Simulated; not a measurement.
Results of r²SCAN+SOC (plane waves, PAW) for cuprite Ag2O.

Run with plane-wave cutoff 560 eV, 8×8×8 k mesh, Fermi–Dirac smearing 0.01 eV, PAW data made under PBE.

The cell has the measured lattice: a = 4.7450 Å, b = 4.7450 Å, c = 4.7450 Å, α = 90.00°, β = 90.00°, γ = 90.00°.

Q: Give the computed band gap.

A: 
band gap: 0.11 eV (direct)

Measured, for comparison: band gap 1.2 eV (temperature not stated, not corrected to a static lattice, photoconductivity; as tabulated in He and Franchini (2017), arXiv:1706.08159). Computed (rounded) less measured: band gap -1.09 eV.

Note: cell and atoms aren't relaxed at this level (pressure 0.6 GPa).
